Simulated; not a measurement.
**B2H (quartet): one geometry, many settings at distance B1–B2 = 5.189 Å**

What do other methods and options give for B2H (quartet) at this geometry, and how long do they take?

The runs use an electronic-structure code, Gaussian basis; the settings change from run to run.

22 further runs of the same task are left out: 15 that didn't finish, 7 set aside as unsound or not needed.

### 1 What is computed

The geometry derives from a PBE0/def2-TZVP stationary point (not a proven minimum). One bond is set to the value named and the two fragments are kept rigid.

3 atoms, charge 0, spin multiplicity 4.

Atoms are counted from 1 here; the program's logs count them from 0.

Bond lengths: B1–H3 1.178 Å.

### 2 MRCISD+Q(5,4)/6-31G

Input file in.yaml:

```yaml
crystal:
  periodic: [false, false, false]
  atoms:
    - {symbol: B, position_ang: [0.000000, 0.000000, 1.336918]}
    - {symbol: B, position_ang: [0.000000, 0.000000, -3.852082]}
    - {symbol: H, position_ang: [0.000000, 0.000000, 2.515165]}
basis:
  gaussian: {orbitals: 6-31G}
magnetization: {spin_polarized: false, initial_magnetization: 3}
correlation: {method: fic_mrcisd_q, electrons: all, active_space: {window: {electrons: 5, orbitals: 4}, states: [{multiplicity: 4, weights: [1, 1]}]}}
```

Run with:

```sh
dft run in.yaml --threads 1 --pin off --events-out ev --progress --plain --max-ram 2393MiB
```

What it wrote:

```text
Functional definition: HF
  name "HF"
  cite "Fock, Z. Phys. 61, 126 (1930) doi:10.1007/BF01340294"
  parent pbe
  exchange = exact_x
  correlation = 0
431 factors; integrals over basis functions are off by at most 9.9e-8 eV
mean field evaluation 1: about -1342.7953 eV, gradient 1.3e1 eV
mean field evaluation 2: about -1342.7959 eV, gradient 1.3e1 eV
mean field evaluation 4: about -1341.5344 eV, gradient 1.7e1 eV
mean field evaluation 8: about -1346.4557 eV, gradient 1.7e0 eV
mean field evaluation 16: about -1350.2409 eV, gradient 2.1e-6 eV
mean field evaluation 32: about -1349.2115 eV, gradient 8.3e0 eV
mean field evaluation 64: about -1350.2391 eV, gradient 2.4e-3 eV
mean field evaluation 96: about -1350.2391 eV, gradient 2.0e-2 eV
mean field evaluation 128: about -1350.2172 eV, gradient 1.9e0 eV
mean field evaluation 160: about -1348.3504 eV, gradient 3.5e-4 eV
mean field -1350.24085214 eV, -49.6204360902 hartree, gradient 2.1e-6 eV, S^2 3.750000; 15 other end points of the search recorded, 0 dependent functions left out
reference -1350.24085214 eV, -49.6204360902 hartree; 7, 4 occupied and 13, 16 virtual orbitals, 431 factors
state -1350.23593402 eV, -49.6202553526 hartree
state -1343.55924296 eV, -49.3748914815 hartree
contracted CI cycle   1: correlation 0.00000000 eV, 0.0000000000 hartree, residual 9.21e0 eV
contracted CI cycle   2: correlation -1.80826027 eV, -0.0664523392 hartree, residual 3.22e0 eV
contracted CI cycle   3: correlation -1.99024053 eV, -0.0731399903 hartree, residual 1.61e0 eV
contracted CI cycle   4: correlation -2.00942564 eV, -0.0738450303 hartree, residual 4.29e-1 eV
contracted CI cycle   5: correlation -2.01071364 eV, -0.0738923632 hartree, residual 8.65e-2 eV
contracted CI cycle   6: correlation -2.01077547 eV, -0.0738946355 hartree, residual 1.74e-2 eV
contracted CI cycle   7: correlation -2.01077842 eV, -0.0738947440 hartree, residual 5.28e-3 eV
contracted CI cycle   8: correlation -2.01077867 eV, -0.0738947532 hartree, residual 1.85e-3 eV
contracted CI cycle   9: correlation -2.01077873 eV, -0.0738947552 hartree, residual 1.20e-3 eV
state -1350.23593402 eV, -49.6202553526 hartree; corrected -1352.40563606 eV, -49.6999904316 hartree
contracted CI cycle   1: correlation 0.00000000 eV, 0.0000000000 hartree, residual 8.50e0 eV
contracted CI cycle   2: correlation -1.37214968 eV, -0.0504255705 hartree, residual 2.50e0 eV
contracted CI cycle   3: correlation -1.48355036 eV, -0.0545194701 hartree, residual 1.84e0 eV
contracted CI cycle   4: correlation -1.57759708 eV, -0.0579756234 hartree, residual 2.34e0 eV
contracted CI cycle   5: correlation -1.66751948 eV, -0.0612802107 hartree, residual 1.17e0 eV
contracted CI cycle   6: correlation -1.69370153 eV, -0.0622423833 hartree, residual 7.76e-1 eV
contracted CI cycle   7: correlation -1.67907685 eV, -0.0617049361 hartree, residual 8.59e-1 eV
contracted CI cycle   8: correlation -1.69297699 eV, -0.0622157569 hartree, residual 4.04e-1 eV
contracted CI cycle   9: correlation -1.72282778 eV, -0.0633127531 hartree, residual 1.85e0 eV
contracted CI cycle  10: correlation -1.67873944 eV, -0.0616925364 hartree, residual 4.65e-1 eV
contracted CI cycle  11: correlation -1.68331628 eV, -0.0618607322 hartree, residual 2.27e-1 eV
contracted CI cycle  12: correlation -1.60697085 eV, -0.0590550894 hartree, residual 7.21e0 eV
contracted CI cycle  13: correlation -1.68079264 eV, -0.0617679903 hartree, residual 1.83e-1 eV
contracted CI cycle  14: correlation -1.68265579 eV, -0.0618364597 hartree, residual 3.49e-1 eV
contracted CI cycle  15: correlation -1.68091668 eV, -0.0617725487 hartree, residual 9.50e-2 eV
contracted CI cycle  16: correlation -1.68112415 eV, -0.0617801729 hartree, residual 4.20e-2 eV
contracted CI cycle  17: correlation -1.68159331 eV, -0.0617974142 hartree, residual 2.87e-1 eV
contracted CI cycle  18: correlation -1.68105136 eV, -0.0617774980 hartree, residual 3.82e-2 eV
contracted CI cycle  19: correlation -1.68112543 eV, -0.0617802199 hartree, residual 5.01e-2 eV
contracted CI cycle  20: correlation -1.68105995 eV, -0.0617778137 hartree, residual 3.08e-2 eV
contracted CI cycle  21: correlation -1.68108316 eV, -0.0617786668 hartree, residual 1.47e-2 eV
contracted CI cycle  22: correlation -1.68108999 eV, -0.0617789178 hartree, residual 1.04e-2 eV
contracted CI cycle  23: correlation -1.68109876 eV, -0.0617792400 hartree, residual 1.97e-2 eV
contracted CI cycle  24: correlation -1.68109105 eV, -0.0617789567 hartree, residual 1.06e-2 eV
contracted CI cycle  25: correlation -1.68109510 eV, -0.0617791053 hartree, residual 7.81e-3 eV
contracted CI cycle  26: correlation -1.68104656 eV, -0.0617773217 hartree, residual 1.33e-1 eV
contracted CI cycle  27: correlation -1.68109158 eV, -0.0617789761 hartree, residual 6.92e-3 eV
contracted CI cycle  28: correlation -1.68109474 eV, -0.0617790921 hartree, residual 1.00e-2 eV
contracted CI cycle  29: correlation -1.68109160 eV, -0.0617789767 hartree, residual 7.94e-3 eV
contracted CI cycle  30: correlation -1.68109452 eV, -0.0617790842 hartree, residual 9.50e-3 eV
contracted CI cycle  31: correlation -1.68108503 eV, -0.0617787355 hartree, residual 2.01e-2 eV
contracted CI cycle  32: correlation -1.68109037 eV, -0.0617789317 hartree, residual 5.62e-3 eV
contracted CI cycle  33: correlation -1.68109195 eV, -0.0617789895 hartree, residual 6.77e-3 eV
contracted CI cycle  34: correlation -1.68109039 eV, -0.0617789325 hartree, residual 5.26e-3 eV
contracted CI cycle  35: correlation -1.68109160 eV, -0.0617789768 hartree, residual 5.60e-3 eV
contracted CI cycle  36: correlation -1.68108696 eV, -0.0617788063 hartree, residual 1.78e-2 eV
contracted CI cycle  37: correlation -1.68109050 eV, -0.0617789363 hartree, residual 4.27e-3 eV
contracted CI cycle  38: correlation -1.68109145 eV, -0.0617789712 hartree, residual 4.73e-3 eV
contracted CI cycle  39: correlation -1.68108938 eV, -0.0617788953 hartree, residual 1.18e-2 eV
contracted CI cycle  40: correlation -1.68109158 eV, -0.0617789760 hartree, residual 4.01e-3 eV
contracted CI cycle  41: correlation -1.68109254 eV, -0.0617790113 hartree, residual 5.11e-3 eV
contracted CI cycle  42: correlation -1.68109529 eV, -0.0617791124 hartree, residual 1.14e-2 eV
contracted CI cycle  43: correlation -1.68108951 eV, -0.0617788999 hartree, residual 1.14e-2 eV
contracted CI cycle  44: correlation -1.68109740 eV, -0.0617791900 hartree, residual 1.92e-2 eV
contracted CI cycle  45: correlation -1.68108428 eV, -0.0617787077 hartree, residual 1.65e-2 eV
contracted CI cycle  46: correlation -1.68109399 eV, -0.0617790647 hartree, residual 1.22e-2 eV
contracted CI cycle  47: correlation -1.68110088 eV, -0.0617793180 hartree, residual 1.25e-2 eV
contracted CI cycle  48: correlation -1.68113965 eV, -0.0617807425 hartree, residual 6.79e-2 eV
contracted CI cycle  49: correlation -1.68109935 eV, -0.0617792616 hartree, residual 1.49e-2 eV
contracted CI cycle  50: correlation -1.68116217 eV, -0.0617815701 hartree, residual 1.10e-1 eV
contracted CI cycle  51: correlation -1.68108638 eV, -0.0617787851 hartree, residual 1.34e-2 eV
contracted CI cycle  52: correlation -1.68109116 eV, -0.0617789607 hartree, residual 7.74e-3 eV
contracted CI cycle  53: correlation -1.68110011 eV, -0.0617792897 hartree, residual 2.93e-2 eV
contracted CI cycle  54: correlation -1.68109122 eV, -0.0617789628 hartree, residual 7.71e-3 eV
contracted CI cycle  55: correlation -1.68109600 eV, -0.0617791385 hartree, residual 1.48e-2 eV
contracted CI cycle  56: correlation -1.68108822 eV, -0.0617788526 hartree, residual 1.17e-2 eV
contracted CI cycle  57: correlation -1.68109150 eV, -0.0617789730 hartree, residual 5.93e-3 eV
contracted CI cycle  58: correlation -1.68109326 eV, -0.0617790379 hartree, residual 6.76e-3 eV
contracted CI cycle  59: correlation -1.68109127 eV, -0.0617789645 hartree, residual 7.61e-3 eV
contracted CI cycle  60: correlation -1.68109321 eV, -0.0617790358 hartree, residual 5.81e-3 eV
contracted CI cycle  61: correlation -1.68109805 eV, -0.0617792139 hartree, residual 1.65e-2 eV
contracted CI cycle  62: correlation -1.68108845 eV, -0.0617788609 hartree, residual 1.33e-2 eV
contracted CI cycle  63: correlation -1.68109394 eV, -0.0617790628 hartree, residual 9.24e-3 eV
contracted CI cycle  64: correlation -1.68111712 eV, -0.0617799147 hartree, residual 6.14e-2 eV
contracted CI cycle  65: correlation -1.68109473 eV, -0.0617790919 hartree, residual 9.66e-3 eV
contracted CI cycle  66: correlation -1.68109849 eV, -0.0617792300 hartree, residual 8.07e-3 eV
contracted CI cycle  67: correlation -1.68110862 eV, -0.0617796025 hartree, residual 2.63e-2 eV
contracted CI cycle  68: correlation -1.68108762 eV, -0.0617788307 hartree, residual 1.76e-2 eV
contracted CI cycle  69: correlation -1.68110247 eV, -0.0617793763 hartree, residual 2.21e-2 eV
contracted CI cycle  70: correlation -1.68108839 eV, -0.0617788590 hartree, residual 1.51e-2 eV
contracted CI cycle  71: correlation -1.68109361 eV, -0.0617790507 hartree, residual 7.43e-3 eV
contracted CI cycle  72: correlation -1.68109727 eV, -0.0617791853 hartree, residual 1.07e-2 eV
contracted CI cycle  73: correlation -1.68108432 eV, -0.0617787095 hartree, residual 2.69e-2 eV
contracted CI cycle  74: correlation -1.68109592 eV, -0.0617791357 hartree, residual 1.19e-2 eV
contracted CI cycle  75: correlation -1.68108241 eV, -0.0617786390 hartree, residual 2.52e-2 eV
contracted CI cycle  76: correlation -1.68109359 eV, -0.0617790498 hartree, residual 1.03e-2 eV
contracted CI cycle  77: correlation -1.68110116 eV, -0.0617793282 hartree, residual 1.47e-2 eV
contracted CI cycle  78: correlation -1.68112413 eV, -0.0617801724 hartree, residual 3.23e-2 eV
contracted CI cycle  79: correlation -1.68109299 eV, -0.0617790278 hartree, residual 2.52e-2 eV
contracted CI cycle  80: correlation -1.68113208 eV, -0.0617804643 hartree, residual 3.93e-2 eV
contracted CI cycle  81: correlation -1.68105303 eV, -0.0617775593 hartree, residual 3.81e-2 eV
contracted CI cycle  82: correlation -1.68108179 eV, -0.0617786162 hartree, residual 1.66e-2 eV
contracted CI cycle  83: correlation -1.68117071 eV, -0.0617818842 hartree, residual 1.18e-1 eV
contracted CI cycle  84: correlation -1.68107102 eV, -0.0617782205 hartree, residual 1.96e-2 eV
contracted CI cycle  85: correlation -1.68047107 eV, -0.0617561727 hartree, residual 6.80e-1 eV
contracted CI cycle  86: correlation -1.68106284 eV, -0.0617779200 hartree, residual 1.44e-2 eV
contracted CI cycle  87: correlation -1.68106997 eV, -0.0617781819 hartree, residual 9.91e-3 eV
contracted CI cycle  88: correlation -1.68105232 eV, -0.0617775333 hartree, residual 3.84e-2 eV
contracted CI cycle  89: correlation -1.68107023 eV, -0.0617781916 hartree, residual 8.44e-3 eV
contracted CI cycle  90: correlation -1.68107343 eV, -0.0617783092 hartree, residual 6.87e-3 eV
contracted CI cycle  91: correlation -1.68105512 eV, -0.0617776362 hartree, residual 5.15e-2 eV
contracted CI cycle  92: correlation -1.68107225 eV, -0.0617782657 hartree, residual 6.81e-3 eV
contracted CI cycle  93: correlation -1.68114053 eV, -0.0617807749 hartree, residual 2.28e-1 eV
contracted CI cycle  94: correlation -1.68107179 eV, -0.0617782490 hartree, residual 5.83e-3 eV
contracted CI cycle  95: correlation -1.68107314 eV, -0.0617782983 hartree, residual 3.90e-3 eV
contracted CI cycle  96: correlation -1.68107482 eV, -0.0617783601 hartree, residual 9.20e-3 eV
contracted CI cycle  97: correlation -1.68107324 eV, -0.0617783021 hartree, residual 3.97e-3 eV
contracted CI cycle  98: correlation -1.68107385 eV, -0.0617783245 hartree, residual 2.50e-3 eV
contracted CI cycle  99: correlation -1.68107437 eV, -0.0617783438 hartree, residual 4.01e-3 eV
contracted CI cycle 100: correlation -1.68107353 eV, -0.0617783126 hartree, residual 4.11e-3 eV
contracted CI cycle 101: correlation -1.68107438 eV, -0.0617783440 hartree, residual 4.63e-3 eV
contracted CI cycle 102: correlation -1.68107295 eV, -0.0617782913 hartree, residual 5.24e-3 eV
contracted CI cycle 103: correlation -1.68107357 eV, -0.0617783144 hartree, residual 2.21e-3 eV
contracted CI cycle 104: correlation -1.68107585 eV, -0.0617783982 hartree, residual 2.07e-2 eV
contracted CI cycle 105: correlation -1.68107353 eV, -0.0617783128 hartree, residual 2.36e-3 eV
contracted CI cycle 106: correlation -1.68107450 eV, -0.0617783483 hartree, residual 8.60e-3 eV
contracted CI cycle 107: correlation -1.68107328 eV, -0.0617783034 hartree, residual 2.60e-3 eV
contracted CI cycle 108: correlation -1.68107351 eV, -0.0617783121 hartree, residual 1.64e-3 eV
state -1343.55924296 eV, -49.3748914815 hartree; corrected -1345.57791181 eV, -49.4490761937 hartree
Total energy: -1348.99177394 eV, -49.5745333127 hartree
```

Run time: 1.8 s. Hardware: 1 thread of Arm Neoverse V1, shared host.

From the report: 3 determinants; active occupations (of the averaged states) 1.50, 1.50, 1.00, 1.00.

### 3 BCCD on UHF/6-31++G**

Input file in.yaml:

```yaml
crystal:
  periodic: [false, false, false]
  atoms:
    - {symbol: B, position_ang: [0.000000, 0.000000, 1.336918]}
    - {symbol: B, position_ang: [0.000000, 0.000000, -3.852082]}
    - {symbol: H, position_ang: [0.000000, 0.000000, 2.515165]}
basis:
  gaussian: {orbitals: "6-31++G**", fitting: {mean_field: def2-universal-jkfit}, point_charges: [{charge: 1.00, position_ang: [3.970, -0.224, -0.465]}]}
magnetization: {spin_polarized: true, initial_magnetization: 3}
correlation: {method: bccd, electrons: outside_noble_gas}
scf: {lower_state_search: off}
```

Same command.

What it wrote (excerpt; [...] marks lines left out):

```text
Functional definition: HF
  name "HF"
  cite "Fock, Z. Phys. 61, 126 (1930) doi:10.1007/BF01340294"
  parent pbe
[...]
168 factors; integrals over basis functions are off by at most 2.5e-1 eV
[...]
mean field -1350.90827472 eV, -49.6449634176 hartree, gradient 1.2e-6 eV, S^2 3.755512; 0 other end points of the search recorded, 0 dependent functions left out
2 core orbitals not correlated: weight in the atoms' cores, before any rotation towards them, 1.000 or more for the frozen orbitals, at most 0.000 for the correlated occupied ones
reference -1350.90827472 eV, -49.6449634176 hartree; 5, 2 occupied and 37, 40 virtual orbitals, 168 factors
second order -2.11657265 eV of doubles, -0.00000000 eV of singles
cycle   1  -2.66955054 eV  change   -5.5e-1 eV  update   6.9e-2
[...]
cycle  20  -3.00806509 eV  change   -5.1e-6 eV  update   7.5e-6
Total energy: -1353.91633981 eV, -49.7555077707 hartree
Checks for a lower state left out: stability, starts, cluster_reference, orbital_swaps, neighbouring_geometries, increment
```

Wall time 0.66 s (1 thread of Arm Neoverse V1, shared host).

From the report: ⟨S²⟩ of the determinant 3.756 (pure quartet: 3.75); correlation -3.0081 eV; largest double amplitude 0.07.

### 4 MP2 on UHF/6-31G

Input file in.yaml:

```yaml
crystal:
  periodic: [false, false, false]
  atoms:
    - {symbol: B, position_ang: [0.000000, 0.000000, 1.336918]}
    - {symbol: B, position_ang: [0.000000, 0.000000, -3.852082]}
    - {symbol: H, position_ang: [0.000000, 0.000000, 2.515165]}
basis:
  gaussian: {orbitals: 6-31G, fitting: {mean_field: def2-universal-jkfit}}
magnetization: {spin_polarized: true, initial_magnetization: 3}
correlation: {method: mp2, electrons: outside_noble_gas}
accuracy: high
output: {forces: true}
```

The command is unchanged.

What it wrote (excerpt; [...] marks lines left out):

```text
Functional definition: HF
  name "HF"
  cite "Fock, Z. Phys. 61, 126 (1930) doi:10.1007/BF01340294"
  parent pbe
[...]
168 factors; integrals over basis functions are off by at most 4.9e-2 eV
[...]
mean field -1350.25102869 eV, -49.6208100712 hartree, gradient 1.2e-8 eV, S^2 3.751064; 18 other end points of the search recorded, 0 dependent functions left out
2 core orbitals not correlated: weight in the atoms' cores, before any rotation towards them, 1.000 or more for the frozen orbitals, at most 0.000 for the correlated occupied ones
reference -1350.25102869 eV, -49.6208100712 hartree; 5, 2 occupied and 13, 16 virtual orbitals, 168 factors
second order -1.22406302 eV of doubles, -0.00000000 eV of singles
[...]
Total energy: -1351.47509170 eV, -49.6657935573 hartree
Atom 0 at     0.000000     0.000000     1.336918 Å, force     0.000000    -0.000000    -0.393760 eV/Å
Atom 1 at     0.000000     0.000000    -3.852082 Å, force     0.000000    -0.000000     0.005175 eV/Å
Atom 2 at     0.000000     0.000000     2.515165 Å, force    -0.000000     0.000000     0.388584 eV/Å
Dipole moment:     0.000000    -0.000000     0.019838 e Å
```

Run time: 0.3 s. Hardware: 1 thread of Arm Neoverse V1, shared host.

From the report: ⟨S²⟩ of the determinant 3.751 (pure quartet: 3.75).

### 5 NEVPT4(SD)(5,4)/6-31G*

Input file in.yaml:

```yaml
crystal:
  periodic: [false, false, false]
  atoms:
    - {symbol: B, position_ang: [0.000000, 0.000000, 1.336918]}
    - {symbol: B, position_ang: [0.000000, 0.000000, -3.852082]}
    - {symbol: H, position_ang: [0.000000, 0.000000, 2.515165]}
basis:
  gaussian: {orbitals: "6-31G*"}
magnetization: {spin_polarized: false, initial_magnetization: 3}
correlation: {method: fic_nevpt4_sd, electrons: valence, active_space: {window: {electrons: 5, orbitals: 4}}}
scf: {lower_state_search: off}
```

Same command.

What it wrote (excerpt; [...] marks lines left out):

```text
Functional definition: HF
  name "HF"
  cite "Fock, Z. Phys. 61, 126 (1930) doi:10.1007/BF01340294"
  parent pbe
[...]
310 factors; integrals over basis functions are off by at most 6.9e-4 eV
[...]
mean field -1350.38083251 eV, -49.6255802736 hartree, gradient 4.5e-6 eV, S^2 3.750000; 0 other end points of the search recorded, 0 dependent functions left out
reference -1350.38083251 eV, -49.6255802736 hartree; 7, 4 occupied and 25, 28 virtual orbitals, 310 factors
state -1350.38083251 eV, -49.6255802736 hartree
state -1350.38083251 eV, -49.6255802736 hartree; corrected -1353.05684017 eV, -49.7239217413 hartree
WARN: 1 active orbitals are nearly empty or full. The corrections depend on them more than the energy does, and are more stable in an active space without them
Total energy: -1353.05684017 eV, -49.7239217413 hartree
Checks for a lower state left out: stability, starts, cluster_reference, orbital_swaps, neighbouring_geometries, increment
```

Run time: 0.42 s. Hardware: 1 thread of Arm Neoverse V1, shared host.

From the report: 2 determinants; active occupations 2.00, 1.00, 1.00, 1.00. The report marks this result as in doubt.

### 6 CASCI(5,7)/6-31G

Input file in.yaml:

```yaml
crystal:
  periodic: [false, false, false]
  atoms:
    - {symbol: B, position_ang: [0.000000, 0.000000, 1.336918]}
    - {symbol: B, position_ang: [0.000000, 0.000000, -3.852082]}
    - {symbol: H, position_ang: [0.000000, 0.000000, 2.515165]}
basis:
  gaussian: {orbitals: 6-31G, fitting: {mean_field: def2-universal-jkfit}}
magnetization: {spin_polarized: false, initial_magnetization: 3}
correlation: {active_space: {window: {electrons: 5, orbitals: 7}, fixed_orbitals: true}}
```

The command is unchanged.

What it wrote:

```text
Functional definition: HF
  name "HF"
  cite "Fock, Z. Phys. 61, 126 (1930) doi:10.1007/BF01340294"
  parent pbe
  exchange = exact_x
  correlation = 0
168 factors; integrals over basis functions are off by at most 4.9e-2 eV
mean field evaluation 1: about -1342.7956 eV, gradient 1.3e1 eV
mean field evaluation 2: about -1312.4809 eV, gradient 3.8e1 eV
mean field evaluation 4: about -1341.9921 eV, gradient 1.5e1 eV
mean field evaluation 8: about -1349.4196 eV, gradient 5.0e0 eV
mean field evaluation 16: about -1350.2388 eV, gradient 1.6e-6 eV
mean field evaluation 32: about -1350.2404 eV, gradient 7.4e-3 eV
mean field evaluation 64: about -1350.2395 eV, gradient 1.0e-6 eV
mean field evaluation 96: about -1350.2395 eV, gradient 7.8e-7 eV
mean field -1350.24088890 eV, -49.6204374408 hartree, gradient 2.7e-6 eV, S^2 3.750000; 15 other end points of the search recorded, 0 dependent functions left out
reference -1350.24088890 eV, -49.6204374408 hartree; 7, 4 occupied and 13, 16 virtual orbitals, 168 factors
state -1350.89391000 eV, -49.6444355237 hartree
Total energy: -1350.89391000 eV, -49.6444355237 hartree
```

It took 0.24 s on 1 thread of Arm Neoverse V1, shared host.

From the report: 68 determinants; active occupations 1.92, 1.00, 1.00, 1.00, 0.04, 0.04, 0.00.

### 7 MP2 on ROHF/6-31G

Input file in.yaml:

```yaml
crystal:
  periodic: [false, false, false]
  atoms:
    - {symbol: B, position_ang: [0.000000, 0.000000, 1.336918]}
    - {symbol: B, position_ang: [0.000000, 0.000000, -3.852082]}
    - {symbol: H, position_ang: [0.000000, 0.000000, 2.515165]}
basis:
  gaussian: {orbitals: 6-31G}
magnetization: {spin_polarized: false, initial_magnetization: 3}
correlation: {method: mp2, electrons: all}
scf: {lower_state_search: full}
```

Same command.

What it wrote (excerpt; [...] marks lines left out):

```text
Functional definition: HF
  name "HF"
  cite "Fock, Z. Phys. 61, 126 (1930) doi:10.1007/BF01340294"
  parent pbe
[...]
284 factors; integrals over basis functions are off by at most 2.6e-4 eV
[...]
mean field -1350.24084786 eV, -49.6204359328 hartree, gradient 2.1e-6 eV, S^2 3.750000; 20 other end points of the search recorded, 0 dependent functions left out
[...]
reference -1350.24084786 eV, -49.6204359328 hartree; 7, 4 occupied and 13, 16 virtual orbitals, 284 factors
second order -1.28621491 eV of doubles, -0.00672658 eV of singles
Total energy: -1351.53378935 eV, -49.6679506562 hartree
```

Run time: 0.51 s. Hardware: 1 thread of Arm Neoverse V1, shared host.

(Part 1 of 2 ends here.)
